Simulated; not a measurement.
### Question
HgTe (zinc blende, F-43m) is relaxed with DFT-PBE with PAW potentials. What lattice parameters of the conventional cell result?

### Answer
a = 6.651 Å.

### Question
Is it a metal or does it have a gap at this level?

### Answer
No gap at this level.

Measured, for comparison: a (Å) 6.460 [room temperature; as given in R. J. Cava, Huiwen Ji, M. K. Fuccillo et al., Journal of Materials Chemistry C (2013), arXiv:1302.1059] against 6.651. The calculation is for a static lattice.

The cell was relaxed with PBE under the symmetry of its start; phonons on a q-mesh show no instability. Scalar-relativistic: spin–orbit coupling is off unless named, which matters more the heavier the elements.

Potentials: the later of the program's two PAW sets.
